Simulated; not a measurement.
# CH7BSi: one molecule under many settings

Aim: run CH7BSi under a spread of inputs, and see what each costs and gives.

The runs use an electronic-structure code, Gaussian basis; the settings change from run to run.

1 further run of the same task is left out (it didn't finish).

## (1) The molecule

The structure was relaxed beforehand with PBE0-D4 in a triple-zeta def2 set.

SMILES `BC[SiH3]`, 10 atoms, charge 0, spin multiplicity 1.

Atoms are counted from 1 here; the program's logs count them from 0.

Bond lengths: B1–C2 1.532 Å, B1–H4 1.198 Å, B1–H5 1.198 Å, C2–Si3 1.896 Å, C2–H6 1.094 Å, C2–H7 1.094 Å, Si3–H8 1.486 Å, Si3–H9 1.486 Å, Si3–H10 1.486 Å. Angles: C2–B1–H4 120.7°, C2–B1–H5 120.6°, H4–B1–H5 118.6°, B1–C2–Si3 106.4°, B1–C2–H6 115.0°, B1–C2–H7 115.0°, Si3–C2–H6 104.4°, Si3–C2–H7 104.2°, H6–C2–H7 110.5°, C2–Si3–H8 110.8°, C2–Si3–H9 108.7°, C2–Si3–H10 111.0°, H8–Si3–H9 108.8°, H8–Si3–H10 108.7°, H9–Si3–H10 108.7°.

## (2) wB97M-V/aug-cc-pVTZ

Set apart from the defaults: atoms shaken by 0.08 Å, the search for lower states set to light.

Input file in.yaml:

```yaml
crystal:
  periodic: [false, false, false]
  atoms:
    - {symbol: B, position_ang: [-0.351117, -0.941443, -1.171871]}
    - {symbol: C, position_ang: [0.494591, -0.763908, 0.013875]}
    - {symbol: Si, position_ang: [-0.056797, 1.027020, 0.833296]}
    - {symbol: H, position_ang: [-1.342132, -1.370923, -1.504235]}
    - {symbol: H, position_ang: [0.329242, -0.330226, -2.328815]}
    - {symbol: H, position_ang: [1.421969, -0.471283, 0.010225]}
    - {symbol: H, position_ang: [0.246096, -1.406877, 0.823323]}
    - {symbol: H, position_ang: [-1.513671, 0.871659, 1.015909]}
    - {symbol: H, position_ang: [0.369156, 1.173951, 2.149758]}
    - {symbol: H, position_ang: [0.341824, 2.010445, -0.233148]}
basis:
  gaussian: {orbitals: aug-cc-pVTZ}
hamiltonian: {xc: {name: wB97M-V}}
scf: {lower_state_search: light}
```

On the command line:

```bash
$ dft run in.yaml --threads 2 --pin off --events-out ev --progress --plain --max-ram 4352MiB
```

Log:

```text
Functional definition: wB97M-V
  name "wB97M-V"
  cite "Mardirossian & Head-Gordon, J. Chem. Phys. 144, 214110 (2016) doi:10.1063/1.4952647"
  cite "Becke, J. Chem. Phys. 107, 8554 (1997) doi:10.1063/1.475007"
  cite "Vydrov & Van Voorhis, J. Chem. Phys. 133, 244103 (2010) doi:10.1063/1.3521275"
  # Of w^i u^j: cxij and so on, Table III.
  parameter omega = 0.3/bohr
  parameter cx = 0.15
  parameter cx01 = 1.007
  parameter cx10 = 0.259
  parameter css00 = 0.443
  parameter css04 = -1.437
  parameter css10 = -4.535
  parameter css20 = -3.390
  parameter css43 = 4.278
  parameter cos00 = 1.000
  parameter cos10 = 1.358
  parameter cos20 = 2.924
  parameter cos21 = -8.812
  parameter cos60 = -1.390
  parameter cos61 = 9.142
  parameter b = 6.0
  parameter c = 0.01
  gx(w, u) = 1 - cx + cx01*u + cx10*w
  gss(w, u) = css00 + css04*u^4 + css10*w + css20*w^2 + css43*w^4*u^3
  gos(w, u) = cos00 + cos10*w + (cos20 + cos21*u)*w^2 + (cos60 + cos61*u)*w^6
  exchange = spin_sum(e_x_unif_sr(omega)*gx(b97_w, b97_u_x)) + cx*exact_x_sr(omega) + exact_x_lr(omega)
  correlation = spin_sum(e_c_pw_mod_same_spin*gss(b97_w, b97_u_same))
      + integral(e_c_pw_mod_opposite_spin*gos(b97_w_opposite, b97_u_opposite)) + vv10(b, c)
1217 factors; their error is unknown
542 factors; integrals over basis functions are off by at most 2.2e-5 eV
mean field evaluation 1: about -9696.6136 eV, gradient 4.7e1 eV
mean field evaluation 2: about -9698.2721 eV, gradient 3.7e1 eV
mean field evaluation 4: about -9701.6855 eV, gradient 3.9e-1 eV
mean field evaluation 8: about -9701.6942 eV, gradient 2.6e-2 eV
mean field evaluation 16: about -9701.7008 eV, gradient 7.0e-5 eV
mean field -9701.70084591 eV, -356.5309300382 hartree, gradient 7.0e-5 eV, S^2 0.000000; 0 other end points of the search recorded, 0 dependent functions left out
reference -9701.70092948 eV, -356.5309331092 hartree; 16, 16 occupied and 287, 287 virtual orbitals, 1217 factors
Total energy: -9701.70092948 eV, -356.5309331092 hartree
```

Run time: 20 s. Hardware: 2 threads of Arm Neoverse V1, shared host; peak memory 0.91 GiB.

## (3) PBE-QIDH/6-31G*

Options: unrestricted orbitals, a grid of angular degree 11.

Input file in.yaml:

```yaml
crystal:
  periodic: [false, false, false]
  atoms:
    - {symbol: B, position_ang: [-0.216279, -0.872890, -1.238163]}
    - {symbol: C, position_ang: [0.452826, -0.694453, 0.128532]}
    - {symbol: Si, position_ang: [-0.099666, 0.999903, 0.776868]}
    - {symbol: H, position_ang: [-1.316220, -1.340167, -1.323453]}
    - {symbol: H, position_ang: [0.319424, -0.480992, -2.235510]}
    - {symbol: H, position_ang: [1.544936, -0.634019, 0.104892]}
    - {symbol: H, position_ang: [0.124017, -1.397063, 0.900228]}
    - {symbol: H, position_ang: [-1.573595, 1.041799, 0.957884]}
    - {symbol: H, position_ang: [0.550734, 1.243095, 2.090669]}
    - {symbol: H, position_ang: [0.296923, 2.083687, -0.158947]}
basis:
  gaussian: {orbitals: "6-31G*", final_grid: {core_spheres: 5, valence_spheres: 4, degree: 11}}
magnetization: {spin_polarized: true, initial_magnetization: 0}
hamiltonian: {xc: {name: PBE-QIDH}}
output: {forces: true}
```

Same command.

Log:

```text
Functional definition: PBE-QIDH
  name "PBE-QIDH"
  cite "Brémond, Sancho-García, Pérez-Jiménez & Adamo, J. Chem. Phys. 141, 031101 (2014) doi:10.1063/1.4890314"
  cite "Perdew, Burke & Ernzerhof, Phys. Rev. Lett. 77, 3865 (1996) doi:10.1103/PhysRevLett.77.3865"
  parameter a = 3^(-1/3)
  parameter c = 1/3
  exchange = (1 - a)*pbe_x + a*exact_x
  correlation = (1 - c)*pbe_c + c*(mp2_os + mp2_ss)
673 factors; integrals over basis functions are off by at most 7.6e-4 eV
mean field evaluation 1: about -9689.8167 eV, gradient 1.7e1 eV
mean field evaluation 2: about -9689.8529 eV, gradient 1.7e1 eV
mean field evaluation 4: about -9691.3229 eV, gradient 1.3e0 eV
mean field evaluation 8: about -9691.3356 eV, gradient 8.3e-3 eV
mean field evaluation 16: about -9691.3356 eV, gradient 4.7e-6 eV
mean field -9691.33560215 eV, -356.1500143558 hartree, gradient 1.1e-6 eV, S^2 0.000000; 0 other end points of the search recorded, 0 dependent functions left out
7 core orbitals not correlated: weight in the atoms' cores, before any rotation towards them, 1.000 or more for the frozen orbitals, at most 0.000 for the correlated occupied ones
reference -9691.33560933 eV, -356.1500146196 hartree; 9, 9 occupied and 47, 47 virtual orbitals, 673 factors
second order -8.88040554 eV of doubles, -0.00000000 eV of singles
the calculation of the forces begins
Total energy: -9694.29574451 eV, -356.2587975810 hartree
Atom 0 at    -0.216279    -0.872890    -1.238163 Å, force    -0.079327    -0.038417    -0.178098 eV/Å
Atom 1 at     0.452826    -0.694453     0.128532 Å, force     0.166727     0.001004     0.303357 eV/Å
Atom 2 at    -0.099666     0.999903     0.776868 Å, force    -0.060125     0.103350    -0.015379 eV/Å
Atom 3 at    -1.316220    -1.340167    -1.323453 Å, force     0.065809     0.035746    -0.003041 eV/Å
Atom 4 at     0.319424    -0.480992    -2.235510 Å, force    -0.045076    -0.020228     0.056225 eV/Å
Atom 5 at     1.544936    -0.634019     0.104892 Å, force    -0.109127    -0.050625    -0.038137 eV/Å
Atom 6 at     0.124017    -1.397063     0.900228 Å, force     0.037330     0.026802    -0.119303 eV/Å
Atom 7 at    -1.573595     1.041799     0.957884 Å, force     0.085827     0.005973     0.000733 eV/Å
Atom 8 at     0.550734     1.243095     2.090669 Å, force    -0.042540    -0.007928    -0.068872 eV/Å
Atom 9 at     0.296923     2.083687    -0.158947 Å, force    -0.019498    -0.055676     0.062514 eV/Å
Dipole moment:     0.106467    -0.046441     0.146195 e Å
```

Run time: 1.6 s. Hardware: 2 threads of Arm Neoverse V1, shared host.

Largest force 0.346 eV/Å, dipole 0.90 D, ⟨S²⟩ 0.000.

## (4) B2GP-PLYP/x2c-TZVPPall

Options: a point charge of 1.00 e beside it.

in.yaml, as its differences from that of step 3:

```diff
@@ -14,5 +14,4 @@
 basis:
-  gaussian: {orbitals: "6-31G*", final_grid: {core_spheres: 5, valence_spheres: 4, degree: 11}}
-magnetization: {spin_polarized: true, initial_magnetization: 0}
-hamiltonian: {xc: {name: PBE-QIDH}}
+  gaussian: {orbitals: x2c-TZVPPall, point_charges: [{charge: 1.00, position_ang: [4.860, 0.096, 0.979]}]}
+hamiltonian: {xc: {name: B2GP-PLYP}}
 output: {forces: true}
```

Launched as before.

Log:

```text
Functional definition: B2GP-PLYP
  name "B2GP-PLYP"
  cite "Karton, Tarnopolsky, Lamère, Schatz & Martin, J. Phys. Chem. A 112, 12868 (2008) doi:10.1021/jp801805p"
  cite "Becke, Phys. Rev. A 38, 3098 (1988) doi:10.1103/PhysRevA.38.3098"
  cite "Lee, Yang & Parr, Phys. Rev. B 37, 785 (1988) doi:10.1103/PhysRevB.37.785"
  parameter a = 0.65
  parameter c = 0.36
  exchange = (1 - a)*b88_x + a*exact_x
  correlation = (1 - c)*lyp_c + c*(mp2_os + mp2_ss)
1142 factors; integrals over basis functions are off by at most 1.2e-3 eV
mean field evaluation 1: about -9708.0267 eV, gradient 3.5e1 eV
mean field evaluation 2: about -9708.0253 eV, gradient 3.5e1 eV
mean field evaluation 4: about -9711.0480 eV, gradient 2.3e0 eV
mean field evaluation 8: about -9711.0651 eV, gradient 1.1e-1 eV
mean field evaluation 16: about -9711.0651 eV, gradient 2.6e-5 eV
mean field -9711.06514141 eV, -356.8750615504 hartree, gradient 5.9e-6 eV, S^2 0.000000; 0 other end points of the search recorded, 0 dependent functions left out
7 core orbitals not correlated: weight in the atoms' cores, before any rotation towards them, 1.000 or more for the frozen orbitals, at most 0.000 for the correlated occupied ones
reference -9711.06527081 eV, -356.8750663057 hartree; 9, 9 occupied and 186, 186 virtual orbitals, 1142 factors
second order -12.93728681 eV of doubles, -0.00000000 eV of singles
the calculation of the forces begins
Total energy: -9715.72269406 eV, -357.0462234533 hartree
Relativity: scalar
Atom 0 at    -0.216279    -0.872890    -1.238163 Å, force    -0.215846    -0.157749    -0.489108 eV/Å
Atom 1 at     0.452826    -0.694453     0.128532 Å, force     0.100625     0.010309     0.360584 eV/Å
Atom 2 at    -0.099666     0.999903     0.776868 Å, force    -0.474608     0.349227     0.129106 eV/Å
Atom 3 at    -1.316220    -1.340167    -1.323453 Å, force     0.259714     0.135079     0.062303 eV/Å
Atom 4 at     0.319424    -0.480992    -2.235510 Å, force    -0.065219    -0.068172     0.190243 eV/Å
Atom 5 at     1.544936    -0.634019     0.104892 Å, force    -0.057818    -0.089693    -0.051356 eV/Å
Atom 6 at     0.124017    -1.397063     0.900228 Å, force     0.103903     0.077070    -0.142223 eV/Å
Atom 7 at    -1.573595     1.041799     0.957884 Å, force     0.306462    -0.031791    -0.024777 eV/Å
Atom 8 at     0.550734     1.243095     2.090669 Å, force     0.025493    -0.047130    -0.160937 eV/Å
Atom 9 at     0.296923     2.083687    -0.158947 Å, force     0.044564    -0.180022     0.128730 eV/Å
Dipole moment:    -0.172263    -0.050130     0.079048 e Å
```

Run time: 13 s. Hardware: 2 threads of Arm Neoverse V1, shared host; peak memory 0.61 GiB.

Largest force 0.603 eV/Å, dipole 0.94 D.

## (5) r2SCAN0/pcseg-2

Options: relativity set to none.

in.yaml, as its differences from that of step 4:

```diff
@@ -14,4 +14,3 @@
 basis:
-  gaussian: {orbitals: x2c-TZVPPall, point_charges: [{charge: 1.00, position_ang: [4.860, 0.096, 0.979]}]}
-hamiltonian: {xc: {name: B2GP-PLYP}}
-output: {forces: true}
+  gaussian: {orbitals: pcseg-2}
+hamiltonian: {xc: {name: r2SCAN0}, pseudopotentials: {relativity: none}}
```

Same command.

Log:

```text
Functional definition: r2SCAN0
  name "r2SCAN0"
  cite "Bursch, Neugebauer, Ehlert & Grimme, J. Chem. Phys. 156, 134105 (2022) doi:10.1063/5.0086040"
  cite "Furness, Kaplan, Ning, Perdew & Sun, J. Phys. Chem. Lett. 11, 8208 (2020) doi:10.1021/acs.jpclett.0c02405"
  cite "Furness, Kaplan, Ning, Perdew & Sun, J. Phys. Chem. Lett. 11, 9248 (2020) doi:10.1021/acs.jpclett.0c03077"
  parent r2scan
  parameter a = 0.25
  parameter k0 = 0.174
  parameter k1 = 0.065
  parameter a1 = 4.9479
  exchange = (1 - a)*r2scan_x(k0 = k0, k1 = k1, a1 = a1) + a*exact_x
  correlation = r2scan_c
997 factors; their error is unknown
mean field evaluation 1: about -9698.0593 eV, gradient 4.7e1 eV
mean field evaluation 2: about -9696.7687 eV, gradient 4.9e1 eV
mean field evaluation 4: about -9703.2918 eV, gradient 7.8e-1 eV
mean field evaluation 8: about -9703.2957 eV, gradient 4.4e-1 eV
mean field -9703.29591987 eV, -356.5895479249 hartree, gradient 5.0e-5 eV, S^2 0.000000; 0 other end points of the search recorded, 0 dependent functions left out
reference -9703.29593502 eV, -356.5895484817 hartree; 16, 16 occupied and 176, 176 virtual orbitals, 997 factors
Total energy: -9703.29593502 eV, -356.5895484817 hartree
```

Run time: 4.4 s. Hardware: 2 threads of Arm Neoverse V1, shared host.

## (6) PBE0/6-31G

This run has coordinates scaled by 1.12.

Input file in.yaml:

```yaml
crystal:
  periodic: [false, false, false]
  atoms:
    - {symbol: B, position_ang: [-0.242232, -0.977637, -1.386742]}
    - {symbol: C, position_ang: [0.507165, -0.777788, 0.143955]}
    - {symbol: Si, position_ang: [-0.111626, 1.119891, 0.870092]}
    - {symbol: H, position_ang: [-1.474166, -1.500987, -1.482267]}
    - {symbol: H, position_ang: [0.357754, -0.538711, -2.503771]}
    - {symbol: H, position_ang: [1.730328, -0.710101, 0.117479]}
    - {symbol: H, position_ang: [0.138899, -1.564710, 1.008255]}
    - {symbol: H, position_ang: [-1.762426, 1.166815, 1.072830]}
    - {symbol: H, position_ang: [0.616822, 1.392266, 2.341550]}
    - {symbol: H, position_ang: [0.332554, 2.333729, -0.178021]}
basis:
  gaussian: {orbitals: 6-31G}
hamiltonian: {xc: {name: PBE0}}
output: {forces: true}
```

Launched as before.

Log:

```text
Functional definition: PBE0
  name "PBE0"
  cite "Adamo & Barone, J. Chem. Phys. 110, 6158 (1999) doi:10.1063/1.478522"
  cite "Perdew, Burke & Ernzerhof, Phys. Rev. Lett. 77, 3865 (1996) doi:10.1103/PhysRevLett.77.3865"
  parent pbe
  parameter a = 0.25
  parameter kappa = 0.804
  parameter beta = 0.06672455060314922
  exchange = (1 - a)*pbe_x(kappa = kappa, mu = beta*pi^2/3) + a*exact_x
  correlation = pbe_c(beta = beta)
617 factors; integrals over basis functions are off by at most 2.9e-4 eV
mean field evaluation 1: about -9692.8055 eV, gradient 2.8e1 eV
mean field evaluation 2: about -9690.9139 eV, gradient 3.6e1 eV
mean field evaluation 4: about -9694.8810 eV, gradient 3.3e-1 eV
mean field evaluation 8: about -9694.8665 eV, gradient 1.0e-2 eV
mean field -9694.86652416 eV, -356.2797733462 hartree, gradient 2.9e-5 eV, S^2 0.000000; 0 other end points of the search recorded, 0 dependent functions left out
the calculation of the forces begins
reference -9694.86654923 eV, -356.2797742675 hartree; 16, 16 occupied and 29, 29 virtual orbitals, 617 factors
Total energy: -9694.86654923 eV, -356.2797742675 hartree
Atom 0 at    -0.242232    -0.977637    -1.386742 Å, force     0.240392     0.231841     0.644595 eV/Å
Atom 1 at     0.507165    -0.777788     0.143955 Å, force     0.136304    -0.308862    -0.040429 eV/Å
Atom 2 at    -0.111626     1.119891     0.870092 Å, force    -0.007217     0.044590     0.026903 eV/Å
Atom 3 at    -1.474166    -1.500987    -1.482267 Å, force     2.270704     0.946311     0.228707 eV/Å
Atom 4 at     0.357754    -0.538711    -2.503771 Å, force    -1.058561    -0.800893     2.083437 eV/Å
Atom 5 at     1.730328    -0.710101     0.117479 Å, force    -3.113098    -0.238759     0.037259 eV/Å
Atom 6 at     0.138899    -1.564710     1.008255 Å, force     0.961020     1.944917    -2.243217 eV/Å
Atom 7 at    -1.762426     1.166815     1.072830 Å, force     1.965329    -0.052969    -0.241103 eV/Å
Atom 8 at     0.616822     1.392266     2.341550 Å, force    -0.864911    -0.322757    -1.744776 eV/Å
Atom 9 at     0.332554     2.333729    -0.178021 Å, force    -0.529961    -1.443421     1.248625 eV/Å
Dipole moment:     0.088266    -0.044401     0.115853 e Å
```

Wall time 1 s (2 threads of Arm Neoverse V1, shared host).

Largest force 3.122 eV/Å, dipole 0.73 D.

## (7) CAM-B3LYP/x2c-TZVPPall

Options: D4 dispersion, the search for lower states set to full.

Input file in.yaml:

```yaml
crystal:
  periodic: [false, false, false]
  atoms:
    - {symbol: B, position_ang: [-0.216279, -0.872890, -1.238163]}
    - {symbol: C, position_ang: [0.452826, -0.694453, 0.128532]}
    - {symbol: Si, position_ang: [-0.099666, 0.999903, 0.776868]}
    - {symbol: H, position_ang: [-1.316220, -1.340167, -1.323453]}
    - {symbol: H, position_ang: [0.319424, -0.480992, -2.235510]}
    - {symbol: H, position_ang: [1.544936, -0.634019, 0.104892]}
    - {symbol: H, position_ang: [0.124017, -1.397063, 0.900228]}
    - {symbol: H, position_ang: [-1.573595, 1.041799, 0.957884]}
    - {symbol: H, position_ang: [0.550734, 1.243095, 2.090669]}
    - {symbol: H, position_ang: [0.296923, 2.083687, -0.158947]}
basis:
  gaussian: {orbitals: x2c-TZVPPall}
hamiltonian: {xc: {name: CAM-B3LYP}, dispersion: d4}
scf: {lower_state_search: full}
```

Launched as before.

Log:

```text
Functional definition: CAM-B3LYP
  name "CAM-B3LYP"
  cite "Yanai, Tew & Handy, Chem. Phys. Lett. 393, 51 (2004) doi:10.1016/j.cplett.2004.06.011"
  cite "Iikura, Tsuneda, Yanai & Hirao, J. Chem. Phys. 115, 3540 (2001) doi:10.1063/1.1383587"
  cite "Becke, Phys. Rev. A 38, 3098 (1988) doi:10.1103/PhysRevA.38.3098"
  cite "Lee, Yang & Parr, Phys. Rev. B 37, 785 (1988) doi:10.1103/PhysRevB.37.785"
  cite "Vosko, Wilk & Nusair, Can. J. Phys. 58, 1200 (1980) doi:10.1139/p80-159"
  parameter alpha = 0.19
  parameter beta = 0.46
  parameter omega = 0.33/bohr
  parameter ac = 0.81
  # Exact exchange under (alpha + beta erf(omega r))/r, Becke's under what is left of 1/r.
  exchange = (1 - alpha - beta)*b88_x + beta*b88_x_sr(omega) + alpha*exact_x + beta*exact_x_lr(omega)
  correlation = (1 - ac)*vwn5_c + ac*lyp_c
1065 factors; their error is unknown
300 factors; integrals over basis functions are off by at most 1.5e-5 eV
mean field evaluation 1: about -9717.4150 eV, gradient 4.3e1 eV
mean field evaluation 2: about -9717.7479 eV, gradient 3.9e1 eV
mean field evaluation 4: about -9721.5741 eV, gradient 6.5e-1 eV
mean field evaluation 8: about -9721.5736 eV, gradient 3.5e-1 eV
mean field evaluation 16: about -9717.4103 eV, gradient 4.3e1 eV
mean field -9721.57376471 eV, -357.2612463338 hartree, gradient 8.0e-5 eV, S^2 0.000000; 0 other end points of the search recorded, 0 dependent functions left out
reference -9721.57389873 eV, -357.2612512588 hartree; 16, 16 occupied and 186, 186 virtual orbitals, 1065 factors
Total energy: -9721.71122878 eV, -357.2662980450 hartree
Relativity: scalar
```

It took 3.2 s on 2 threads of Arm Neoverse V1, shared host.

## (8) B3LYP/cc-pVDZ

Options: unrestricted orbitals, high accuracy, the search for lower states set to full.

in.yaml, as its differences from that of step 7:

```diff
@@ -14,4 +14,7 @@
 basis:
-  gaussian: {orbitals: x2c-TZVPPall}
-hamiltonian: {xc: {name: CAM-B3LYP}, dispersion: d4}
+  gaussian: {orbitals: cc-pVDZ}
+magnetization: {spin_polarized: true, initial_magnetization: 0}
+hamiltonian: {xc: {name: B3LYP}}
+accuracy: high
 scf: {lower_state_search: full}
+output: {forces: true}
```

Same command.

Log:

```text
Functional definition: B3LYP
  name "B3LYP"
  cite "Stephens, Devlin, Chabalowski & Frisch, J. Phys. Chem. 98, 11623 (1994) doi:10.1021/j100096a001"
  cite "Becke, Phys. Rev. A 38, 3098 (1988) doi:10.1103/PhysRevA.38.3098"
  cite "Lee, Yang & Parr, Phys. Rev. B 37, 785 (1988) doi:10.1103/PhysRevB.37.785"
  cite "Vosko, Wilk & Nusair, Can. J. Phys. 58, 1200 (1980) doi:10.1139/p80-159"
  parameter a0 = 0.2
  parameter ax = 0.72
  parameter ac = 0.81
  exchange = (1 - a0 - ax)*slater_x + ax*b88_x + a0*exact_x
  correlation = (1 - ac)*vwn_rpa_c + ac*lyp_c
1969 factors; integrals over basis functions are off by at most 3.9e-9 eV
mean field evaluation 1: about -9700.1968 eV, gradient 3.1e1 eV
mean field evaluation 2: about -9700.3569 eV, gradient 3.1e1 eV
mean field evaluation 4: about -9705.1340 eV, gradient 2.8e0 eV
mean field evaluation 8: about -9705.1878 eV, gradient 2.4e-1 eV
mean field evaluation 16: about -9705.1882 eV, gradient 4.6e-6 eV
mean field -9705.18821546 eV, -356.6590885055 hartree, gradient 3.5e-8 eV, S^2 0.000000; 0 other end points of the search recorded, 0 dependent functions left out
the calculation of the forces begins
reference -9705.18825837 eV, -356.6590900821 hartree; 16, 16 occupied and 65, 65 virtual orbitals, 1969 factors
Total energy: -9705.18825837 eV, -356.6590900821 hartree
Atom 0 at    -0.216279    -0.872890    -1.238163 Å, force     0.028440    -0.078895    -0.024550 eV/Å
Atom 1 at     0.452826    -0.694453     0.128532 Å, force    -0.009437    -0.122750    -0.134450 eV/Å
Atom 2 at    -0.099666     0.999903     0.776868 Å, force    -0.069892     0.241866     0.108246 eV/Å
Atom 3 at    -1.316220    -1.340167    -1.323453 Å, force    -0.220913    -0.093704    -0.024981 eV/Å
Atom 4 at     0.319424    -0.480992    -2.235510 Å, force     0.099884     0.077238    -0.206476 eV/Å
Atom 5 at     1.544936    -0.634019     0.104892 Å, force     0.298789     0.001675    -0.007874 eV/Å
Atom 6 at     0.124017    -1.397063     0.900228 Å, force    -0.080163    -0.201443     0.203805 eV/Å
Atom 7 at    -1.573595     1.041799     0.957884 Å, force    -0.180711     0.010210     0.027318 eV/Å
Atom 8 at     0.550734     1.243095     2.090669 Å, force     0.083373     0.028129     0.167408 eV/Å
Atom 9 at     0.296923     2.083687    -0.158947 Å, force     0.050630     0.137674    -0.108446 eV/Å
Dipole moment:     0.112556    -0.046304     0.157564 e Å
```

It took 8.5 s on 2 threads of Arm Neoverse V1, shared host.

Largest force 0.299 eV/Å, dipole 0.96 D, ⟨S²⟩ 0.000.

(Part 1 of 2 ends here.)
